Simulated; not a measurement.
## Chalcopyrite CuGaSe₂

The numbers are results of BLYP (plane waves, PAW), not measurements.

Run with plane-wave cutoff 520 eV, 8×8×8 k mesh, Fermi–Dirac smearing 0.01 eV, no spin polarisation, scalar-relativistic PAW data made under PBE.

Cell (relaxed at this level):

```
CELL_PARAMETERS angstrom
     -2.89843     2.89843     5.75327
      2.89843    -2.89843     5.75327
      2.89843     2.89843    -5.75327
ATOMIC_POSITIONS crystal
  Ga 0.50000 0.50000 0.00000
  Ga 0.25000 0.75000 0.50000
  Cu 0.00000 0.00000 0.00000
  Cu 0.75000 0.25000 0.50000
  Se 0.87500 0.87952 0.50452
  Se 0.12048 0.62500 0.99548
  Se 0.37500 0.37048 0.49548
  Se 0.62952 0.12500 0.00452
```

For chalcopyrite CuGaSe₂, the bulk modulus is 49.1 GPa, the band gap comes out as 0.05 eV (indirect) and the smallest direct gap on the k points sampled is 0.09 eV. The pressure derivative B′ of the bulk modulus comes out as 4.9.

Measured, for comparison: band gap 1.67 eV (temperature not stated, not corrected to a static lattice, direct or pseudo-direct at Γ; as tabulated in Ghosh et al. (2024), arXiv:2401.16805).

Note: the cell is over a tenth larger than the published one: the level's own overestimate first of all, though another phase or state, or a fault of the published cell, is possible; the bulk modulus comes from volumes at which shape and atoms were relaxed.

Spin–orbit coupling is not included; it can close the smallest gap of 0.05 eV.

The computed numbers hold no vibrational or temperature effects.

Computing time: around 40 core-minutes (rough).
